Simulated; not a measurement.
**Ge: computed property card**

Ge:
```cif
data_Ge2
_chemical_formula_sum 'Ge2'
_space_group_name_H-M_alt 'P 1'
_space_group_IT_number 1
_cell_length_a 4.01167
_cell_length_b 4.01167
_cell_length_c 4.01167
_cell_angle_alpha 60.000
_cell_angle_beta 60.000
_cell_angle_gamma 60.000
loop_
_space_group_symop_operation_xyz
  'x, y, z'
loop_
_atom_site_label
_atom_site_type_symbol
_atom_site_fract_x
_atom_site_fract_y
_atom_site_fract_z
_atom_site_occupancy
Ge1 Ge 0.50000 0.50000 0.50000 1
Ge2 Ge 0.75000 0.75000 0.75000 1
```

Space group Fd-3m (No. 227), diamond; conventional cell a = b = c = 5.673 Å, α = β = γ = 90.00°.

Method: DFT-r²SCAN with PAW potentials. Structure relaxed to zero pressure with the same functional. Other levels are named where they apply.

### Cell and energy

```json
{
 "volume_per_atom": "22.83 Å³",
 "density": "5.28 g/cm³"
}
```

### Electronic structure

```json
{
  "band_gap": "0.36 eV (direct)",
  "valence_band_maximum": "at Γ",
  "conduction_band_minimum": "at Γ",
  "electron_effective_mass": "0.017 mₑ (isotropic)",
  "Hole effective mass, band 1 of 3 at the edge": "0.21 along [100], 1.6 along [110], 0.51 along [111] (mₑ)",
  "Hole effective mass, band 2 of 3 at the edge": "0.21 along [100], 0.21 along [110], 0.51 along [111] (mₑ)",
  "Hole effective mass, band 3 of 3 at the edge": "0.017 along [100], 0.016 along [110], 0.015 along [111] (mₑ)"
}
```

### Mechanics

```json
{
 "Bulk modulus (Birch–Murnaghan fit)": "70.7 GPa",
 "Pressure derivative B′": "5.0",
 "Elastic constants (relaxed ions, GPa)": "C11 = 127, C12 = 44.0, C44 = 67.5",
 "mechanical_stability": "stable (all eigenvalues of C positive)",
 "hill_bulk_and_shear_moduli": "71.8 and 55.6 GPa",
 "Young's modulus": "133 GPa",
 "Poisson's ratio": "0.19",
 "debye_temperature_from_the_elastic_constants": "376 K"
}
```

Measured values beside these (the calculation is for a static lattice, so differences also hold thermal and zero-point effects unless the basis says static lattice):

| quantity | measured | r²SCAN | basis and source |
|---|---|---|---|
| gap (eV) | 0.79 | 0.36 (no spin–orbit coupling) | static lattice; measured zero-point renormalisation of 52 meV added back; as given in Anna Miglio, Véronique Brousseau-Couture, Emile Godbout et al., npj Computational Materials (2020), arXiv:2011.12765 |
| a (Å) | 5.644 | 5.673 | static lattice; 0 K; static lattice: zero-point anharmonic expansion removed; as given in Daniel Mejia-Rodriguez, S. B. Trickey, Physical review. B. (2018), arXiv:1807.09216 |
| B₀ (GPa) | 77.3 | 70.7 | static lattice; 0 K; low-temperature value with the zero-point effect removed; as given in arXiv:2110.11888 |
| K_Hill (GPa) | 75.8 | 71.8 | temperature not stated; as given in Cormac Toher, Corey Oses, Jose J. Plata et al., Physical Review Materials (2017), arXiv:1611.05714 |
| G_Hill (GPa) | 55.3 | 55.6 | temperature not stated; as given in Cormac Toher, Corey Oses, Jose J. Plata et al., Physical Review Materials (2017), arXiv:1611.05714 |
| C11 (GPa) | 131 | 127 | 0 K or low temperature; as given in arXiv:2110.11888 |
| C12 (GPa) | 49.0 | 44.0 | 0 K or low temperature; as given in arXiv:2110.11888 |
| C44 (GPa) | 68.0 | 67.5 | 0 K or low temperature; as given in arXiv:2110.11888 |

The cell was relaxed with r²SCAN under the symmetry of its start. Spin–orbit coupling is left out wherever it is not named.

Potentials: the later of the program's two PAW sets.
